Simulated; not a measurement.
# BSiH (singlet): correlated methods under varied settings

Aim: run BSiH (singlet) at one geometry under a spread of methods and options, and see what each costs and gives.

The runs use an electronic-structure code, Gaussian basis; the settings change from run to run.

13 further runs of the same task are left out: 6 that didn't finish, 7 set aside as unsound or not needed.

## Step 1: The geometry

The geometry is a PBE0/def2-TZVP stationary point (not a proven minimum).

3 atoms, charge 0, spin multiplicity 1.

Atoms are counted from 1 here; the program's logs count them from 0.

Bond lengths: Si1–B2 2.039 Å, Si1–H3 1.516 Å. Angles: B2–Si1–H3 180.0°.

## Step 2: CCSD(T) on RHF/cc-pVTZ-DK

Input file in.yaml:

```yaml
crystal:
  periodic: [false, false, false]
  atoms:
    - {symbol: Si, position_ang: [0.000000, 0.000000, 0.174230]}
    - {symbol: B, position_ang: [0.000000, 0.000000, -1.864326]}
    - {symbol: H, position_ang: [0.000000, 0.000000, 1.690095]}
basis:
  gaussian: {orbitals: cc-pVTZ-DK}
magnetization: {spin_polarized: false}
correlation: {method: ccsd_t, electrons: valence}
```

Launch:

```console
$ dft run in.yaml --threads 1 --pin off --events-out ev --progress --plain --max-ram 2393MiB
```

Output:

```text
Functional definition: HF
  name "HF"
  cite "Fock, Z. Phys. 61, 126 (1930) doi:10.1007/BF01340294"
  parent pbe
  exchange = exact_x
  correlation = 0
463 factors; integrals over basis functions are off by at most 1.3e-3 eV
mean field evaluation 1: about -8559.2244 eV, gradient 7.8e0 eV
mean field evaluation 2: about -8559.2253 eV, gradient 7.8e0 eV
mean field evaluation 4: about -8559.7073 eV, gradient 1.2e0 eV
mean field evaluation 8: about -8559.7317 eV, gradient 1.4e-1 eV
mean field evaluation 16: about -8559.6268 eV, gradient 2.9e0 eV
mean field evaluation 32: about -8559.2427 eV, gradient 8.9e0 eV
mean field evaluation 64: about -8555.9356 eV, gradient 1.6e-1 eV
mean field evaluation 96: about -8552.0119 eV, gradient 2.1e1 eV
mean field -8559.73230976 eV, -314.5643603886 hartree, gradient 3.0e-6 eV, S^2 0.000000; 5 other end points of the search recorded, 0 dependent functions left out; unrestricted orbitals would lower it
mean field evaluation 128: about -8559.8610 eV, gradient 5.3e0 eV
determinant -8559.73230976 eV, -314.5643603886 hartree, with singles and doubles -8565.83646583 eV, -314.7886839867 hartree
determinant -8555.93615407 eV, -314.4248542401 hartree, with singles and doubles -8563.54409886 eV, -314.7044410544 hartree
unrestricted determinant -8560.77027168 eV, -314.6025047856 hartree, S^2 1.2270
6 core orbitals not correlated: weight in the atoms' cores, before any rotation towards them, 1.000 or more for the frozen orbitals, at most 0.000 for the correlated occupied ones
reference -8559.73230976 eV, -314.5643603886 hartree; 4, 4 occupied and 68, 68 virtual orbitals, 463 factors
second order -4.92482536 eV of doubles, -0.00000000 eV of singles
cycle   1  -5.94533938 eV  change   -2.5e-1 eV  update   2.8e-2
cycle   2  -5.96672508 eV  change   -2.1e-2 eV  update   7.2e-3
cycle   3  -5.96731397 eV  change   -5.9e-4 eV  update   3.8e-3
cycle   4  -5.97134695 eV  change   -4.0e-3 eV  update   2.1e-3
cycle   5  -5.97301299 eV  change   -1.7e-3 eV  update   1.3e-3
cycle   6  -5.97373946 eV  change   -7.3e-4 eV  update   7.2e-4
cycle   7  -5.97401770 eV  change   -2.8e-4 eV  update   3.9e-4
cycle   8  -5.97408373 eV  change   -6.6e-5 eV  update   2.2e-4
cycle   9  -5.97395364 eV  change    1.3e-4 eV  update   1.1e-4
cycle  10  -5.97396096 eV  change   -7.3e-6 eV  update   4.3e-5
cycle  11  -5.97396381 eV  change   -2.8e-6 eV  update   1.6e-5
cycle  12  -5.97396957 eV  change   -5.8e-6 eV  update   5.9e-6
cycle  13  -5.97397272 eV  change   -3.2e-6 eV  update   2.3e-6
perturbative correction -0.39458766 eV, -0.0145008289 hartree
Total energy: -8566.10087014 eV, -314.7984006658 hartree
Relativity: scalar
```

It took 1.9 s on 1 thread of Arm Neoverse V2, shared host.

From the report: correlation -6.3686 eV; T1 0.035; largest double amplitude 0.13.

## Step 3: CISDT/STO-3G

in.yaml: that of step 2 with these lines changed.

```diff
@@ -7,4 +7,3 @@
 basis:
-  gaussian: {orbitals: cc-pVTZ-DK}
-magnetization: {spin_polarized: false}
-correlation: {method: ccsd_t, electrons: valence}
+  gaussian: {orbitals: STO-3G}
+correlation: {active_space: {ras: {orbitals: [10, 0, 5], electrons: 20, max_holes: 3, max_particles: 3}, fixed_orbitals: true}}
```

Launched as before.

Output:

```text
Functional definition: HF
  name "HF"
  cite "Fock, Z. Phys. 61, 126 (1930) doi:10.1007/BF01340294"
  parent pbe
  exchange = exact_x
  correlation = 0
168 factors; integrals over basis functions are off by at most 3.9e-5 eV
mean field evaluation 1: about -8440.2434 eV, gradient 5.5e0 eV
mean field evaluation 2: about -8440.2518 eV, gradient 5.5e0 eV
mean field evaluation 4: about -8440.5370 eV, gradient 9.7e-1 eV
mean field evaluation 8: about -8440.5622 eV, gradient 8.0e-3 eV
mean field evaluation 16: about -8434.1021 eV, gradient 2.3e0 eV
mean field evaluation 32: about -8434.7562 eV, gradient 2.9e0 eV
mean field -8440.56217375 eV, -310.1849386669 hartree, gradient 2.4e-6 eV, S^2 0.000000; 5 other end points of the search recorded, 0 dependent functions left out
reference -8440.56217375 eV, -310.1849386669 hartree; 10, 10 occupied and 5, 5 virtual orbitals, 168 factors
state -8444.15507796 eV, -310.3169754613 hartree
Total energy: -8444.15507796 eV, -310.3169754613 hartree
```

Wall time 0.6 s (1 thread of Arm Neoverse V2, shared host).

From the report: 12,670 determinants.

## Step 4: BCCD(T) on RHF/STO-3G

in.yaml: that of step 3 with these lines changed.

```diff
@@ -8,2 +8,5 @@
   gaussian: {orbitals: STO-3G}
-correlation: {active_space: {ras: {orbitals: [10, 0, 5], electrons: 20, max_holes: 3, max_particles: 3}, fixed_orbitals: true}}
+magnetization: {spin_polarized: false}
+hamiltonian: {pseudopotentials: {relativity: none}}
+correlation: {method: bccd_t, electrons: outside_noble_gas}
+output: {forces: true}
```

The command is unchanged.

Output:

```text
Functional definition: HF
  name "HF"
  cite "Fock, Z. Phys. 61, 126 (1930) doi:10.1007/BF01340294"
  parent pbe
  exchange = exact_x
  correlation = 0
168 factors; integrals over basis functions are off by at most 3.9e-5 eV
mean field evaluation 1: about -8440.2434 eV, gradient 5.5e0 eV
mean field evaluation 2: about -8440.2518 eV, gradient 5.5e0 eV
mean field evaluation 4: about -8440.5370 eV, gradient 9.7e-1 eV
mean field evaluation 8: about -8440.5622 eV, gradient 8.0e-3 eV
mean field evaluation 16: about -8440.5551 eV, gradient 4.3e-1 eV
mean field evaluation 32: about -8440.5622 eV, gradient 1.4e-2 eV
mean field evaluation 64: about -8424.0838 eV, gradient 5.0e1 eV
mean field -8440.56217375 eV, -310.1849386669 hartree, gradient 2.4e-6 eV, S^2 0.000000; 5 other end points of the search recorded, 0 dependent functions left out; unrestricted orbitals would lower it
mean field evaluation 96: about -8440.5845 eV, gradient 4.7e0 eV
mean field evaluation 128: about -8440.5622 eV, gradient 1.6e-4 eV
determinant -8440.56217375 eV, -310.1849386669 hartree, with singles and doubles -8443.98308362 eV, -310.3106547858 hartree
determinant -8434.35018815 eV, -309.9566524066 hartree, with singles and doubles -8441.74364997 eV, -310.2283571171 hartree
mean field evaluation 160: about -8441.6431 eV, gradient 1.4e-2 eV
mean field evaluation 192: about -8441.0042 eV, gradient 4.9e-1 eV
mean field evaluation 224: about -8440.5594 eV, gradient 2.0e-2 eV
mean field evaluation 256: about -8439.4059 eV, gradient 5.3e0 eV
mean field evaluation 288: about -8441.5778 eV, gradient 7.3e-3 eV
mean field evaluation 320: about -8441.4933 eV, gradient 6.0e-1 eV
unrestricted determinant -8441.71673883 eV, -310.2273681508 hartree, S^2 1.9138
6 core orbitals not correlated: weight in the atoms' cores, before any rotation towards them, 0.999 or more for the frozen orbitals, at most 0.000 for the correlated occupied ones
reference -8440.56217375 eV, -310.1849386669 hartree; 4, 4 occupied and 5, 5 virtual orbitals, 168 factors
second order -2.29157197 eV of doubles, -0.00000000 eV of singles
cycle   1  -3.43265610 eV  change   -1.2e-2 eV  update   4.4e-2
cycle   2  -3.42193824 eV  change    1.1e-2 eV  update   1.3e-2
cycle   3  -3.42692931 eV  change   -5.0e-3 eV  update   5.2e-3
cycle   4  -3.42670609 eV  change    2.2e-4 eV  update   3.3e-3
cycle   5  -3.43044862 eV  change   -3.7e-3 eV  update   1.7e-3
cycle   6  -3.43192324 eV  change   -1.5e-3 eV  update   9.2e-4
cycle   7  -3.43284404 eV  change   -9.2e-4 eV  update   6.9e-4
cycle   8  -3.43314342 eV  change   -3.0e-4 eV  update   5.5e-4
cycle   9  -3.43308997 eV  change    5.3e-5 eV  update   3.7e-4
cycle  10  -3.43297468 eV  change    1.2e-4 eV  update   1.5e-4
cycle  11  -3.43287028 eV  change    1.0e-4 eV  update   7.1e-5
cycle  12  -3.43282814 eV  change    4.2e-5 eV  update   3.3e-5
cycle  13  -3.43281452 eV  change    1.4e-5 eV  update   1.8e-5
cycle  14  -3.43281575 eV  change   -1.2e-6 eV  update   8.5e-6
cycle  15  -3.43281622 eV  change   -4.8e-7 eV  update   3.1e-6
perturbative correction -0.17972093 eV, -0.0066046224 hartree
WARN: the results are in doubt because among natural orbitals full CI differs from the method by -0.145 eV
the calculation of the forces begins
Total energy: -8444.17471091 eV, -310.3176969586 hartree
Atom 0 at     0.000000     0.000000     0.174230 Å, force     0.000000    -0.000000    -0.779493 eV/Å
Atom 1 at     0.000000     0.000000    -1.864326 Å, force    -0.000000    -0.000000     1.034001 eV/Å
Atom 2 at     0.000000     0.000000     1.690095 Å, force     0.000000     0.000000    -0.254509 eV/Å
Dipole moment:    -0.000000     0.000000     0.373241 e Å
In doubt: among natural orbitals full CI differs from the method by -0.145 eV
```

Wall time 0.57 s (1 thread of Arm Neoverse V2, shared host).

From the report: correlation -3.6125 eV; largest double amplitude 0.24. Mind the lines of doubt at the end of the log.

## Step 5: BCCD/def2-SVP

Input file in.yaml:

```yaml
crystal:
  periodic: [false, false, false]
  atoms:
    - {symbol: Si, position_ang: [0.000000, 0.000000, 0.174230]}
    - {symbol: B, position_ang: [0.000000, 0.000000, -1.864326]}
    - {symbol: H, position_ang: [0.000000, 0.000000, 1.690095]}
basis:
  gaussian: {orbitals: def2-SVP}
magnetization: {spin_polarized: true, initial_magnetization: 0}
hamiltonian: {xc: {name: r2SCAN}, pseudopotentials: {relativity: scalar}}
correlation: {method: bccd, electrons: all}
```

The command is unchanged.

Output:

```text
Functional definition: r2SCAN
  name "r2SCAN"
  cite "Furness, Kaplan, Ning, Perdew & Sun, J. Phys. Chem. Lett. 11, 8208 (2020) doi:10.1021/acs.jpclett.0c02405"
  cite "Furness, Kaplan, Ning, Perdew & Sun, J. Phys. Chem. Lett. 11, 9248 (2020) doi:10.1021/acs.jpclett.0c03077"
  parent r2scan
  parameter k0 = 0.174
  parameter k1 = 0.065
  parameter a1 = 4.9479
  exchange = r2scan_x(k0 = k0, k1 = k1, a1 = a1)
  correlation = r2scan_c
363 factors; integrals over basis functions are off by at most 1.2e-3 eV
mean field evaluation 1: about -8571.8973 eV, gradient 1.2e1 eV
mean field evaluation 2: about -8571.8971 eV, gradient 1.2e1 eV
mean field evaluation 4: about -8573.2669 eV, gradient 3.4e0 eV
mean field evaluation 8: about -8573.3779 eV, gradient 8.9e-1 eV
mean field evaluation 16: about -8574.3143 eV, gradient 2.1e-2 eV
mean field evaluation 32: about -8574.3143 eV, gradient 9.0e-3 eV
mean field evaluation 64: about -8572.6484 eV, gradient 8.4e0 eV
mean field evaluation 96: about -8573.5737 eV, gradient 1.3e0 eV
mean field evaluation 128: about -8573.6824 eV, gradient 6.8e-1 eV
mean field evaluation 160: about -8574.3139 eV, gradient 5.7e-2 eV
mean field evaluation 192: about -8573.6790 eV, gradient 2.2e-2 eV
mean field -8574.31432865 eV, -315.1002396988 hartree, gradient 5.3e-6 eV, S^2 1.010229; 13 other end points of the search recorded, 0 dependent functions left out
reference -8555.08197600 eV, -314.3934637752 hartree; 10, 10 occupied and 27, 27 virtual orbitals, 363 factors
second order -4.36890516 eV of doubles, -0.25181791 eV of singles
cycle   1  -4.95584767 eV  change   -3.4e-1 eV  update   9.5e-2
cycle   2  -5.18837775 eV  change   -2.3e-1 eV  update   4.1e-2
cycle   3  -5.30440794 eV  change   -1.2e-1 eV  update   2.3e-2
cycle   4  -5.31683937 eV  change   -1.2e-2 eV  update   1.3e-2
cycle   5  -5.32566834 eV  change   -8.8e-3 eV  update   1.0e-2
cycle   6  -5.33759185 eV  change   -1.2e-2 eV  update   7.4e-3
cycle   7  -5.34266959 eV  change   -5.1e-3 eV  update   3.6e-3
cycle   8  -5.34442801 eV  change   -1.8e-3 eV  update   1.4e-3
cycle   9  -5.34465126 eV  change   -2.2e-4 eV  update   6.0e-4
cycle  10  -5.34451247 eV  change    1.4e-4 eV  update   2.6e-4
cycle  11  -5.34455491 eV  change   -4.2e-5 eV  update   1.2e-4
cycle  12  -5.34451286 eV  change    4.2e-5 eV  update   5.1e-5
cycle  13  -5.34451354 eV  change   -6.8e-7 eV  update   2.2e-5
WARN: the results are in doubt because among natural orbitals full CI differs from the method by +0.546 eV
Total energy: -8560.42648954 eV, -314.5898710250 hartree
Relativity: scalar
In doubt: among natural orbitals full CI differs from the method by +0.546 eV
```

It took 16 s on 1 thread of Arm Neoverse V2, shared host.

From the report: ⟨S²⟩ of the determinant 1.010 (pure singlet: 0.00); correlation -5.3445 eV; largest double amplitude 0.17. The determinant is far from a pure spin state, so its energy mixes those of several spin states (harmless only where they are near-degenerate, as at dissociation). The program marks this result as in doubt; its last lines say why.

(Continued in part 2 of 2.)
